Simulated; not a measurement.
## Data sheet: PtS₂ (DFT)

PtS₂:
```
PtS2
1.0
    3.58278     0.00000     0.00000
   -1.79139     3.10278     0.00000
    0.00000     0.00000     4.66838
Pt S
1 2
Direct
  0.00000   0.00000   0.00000
  0.33333   0.66667   0.25841
  0.66667   0.33333   0.74159
```

Space group P-3m1 (No. 164), CdI2 type; conventional cell a = 3.5828 Å, b = 3.5828 Å, c = 4.6684 Å, α = 90.00°, β = 90.00°, γ = 120.00°.

Method: PBE+D3(BJ) (plane waves, PAW). Structure relaxed to zero pressure with the same functional. Other levels are named where they apply.

### Cell and energy

- Volume per atom = 17.30 Å³
- Density = 8.29 g/cm³
- Formation energy from the elements (no fitted shifts) = -0.39 eV/atom

### Electronic structure

- Electronic character = no gap, with almost no states at the Fermi level (zero-gap or semimetallic)
- Density of states at the Fermi level = 0.00 states/eV per atom (mean over ±0.08 eV)
- HSE06 gap on the PBE+D3(BJ) cell = 0.60 eV (a hybrid on a coarse mesh can open a false gap in a semimetal)
- Gap with spin–orbit coupling = none (metallic)
- Z2 indices of the occupied bands with spin–orbit coupling = 0;(000)

### Mechanics

- Bulk modulus (Birch–Murnaghan fit): 402 kbar
- Pressure derivative B′: 12.6
- Elastic constants (relaxed ions, GPa): C11 = 228, C12 = 65.3, C13 = 31.2, C14 = -26.8, C33 = 38.1, C44 = 47.4
- Mechanical stability: stable (all eigenvalues of C positive)
- Hill bulk and shear moduli: 60.5 and 48.2 GPa
- Young's modulus: 114 GPa
- Poisson's ratio: 0.19
- Debye temperature from the elastic constants: 306 K

### Phonons

- Highest zone-centre frequency: 331 cm⁻¹
- Zone-centre stability: no imaginary mode at Γ

### Charges

- Bader charges: Pt +0.45, S -0.22 e

Measured values beside these (the calculation is for a static lattice, so differences also hold thermal and zero-point effects unless the basis says static lattice):

```tsv
quantity	measured	PBE+D3(BJ)	basis and source
gap (eV)	0.70	0.00 (0.00 with spin–orbit coupling)	bulk, cited; temperature not stated; as given in Two-dimensional noble-metal chalcogenides and phosphochalcogenides, Angew. Chem. Int. Ed. (2020), anie201914886, PMC7463173
a (Å)	3.542	3.583	temperature not stated; as given in Torbjörn Björkman, The Journal of Chemical Physics (2014), arXiv:1406.2436
c (Å)	5.036	4.668	temperature not stated; as given in Torbjörn Björkman, The Journal of Chemical Physics (2014), arXiv:1406.2436
ΔH_f (eV/atom)	-0.38	-0.39	room temperature; 298 K; as given in Yubo Zhang, Daniil A. Kitchaev, Julia Yang et al., npj Computational Materials (2018), doi:10.1038/s41524-018-0065-z
```

Symmetry was held in the PBE+D3(BJ) relaxation. The run is not spin-polarised. As this level gives no gap, shear constants depend on the k-mesh and smearing (Fermi–Dirac, 0.1 eV here). As this level gives no gap, phonon frequencies hold no LO–TO term and depend on the k-mesh and smearing (Fermi–Dirac, 0.1 eV here). The references are the lowest solids computed at this level, not always the standard phases. Scalar-relativistic: spin–orbit coupling is off unless named, which matters more the heavier the elements.

Potentials: the later of the program's two PAW sets.
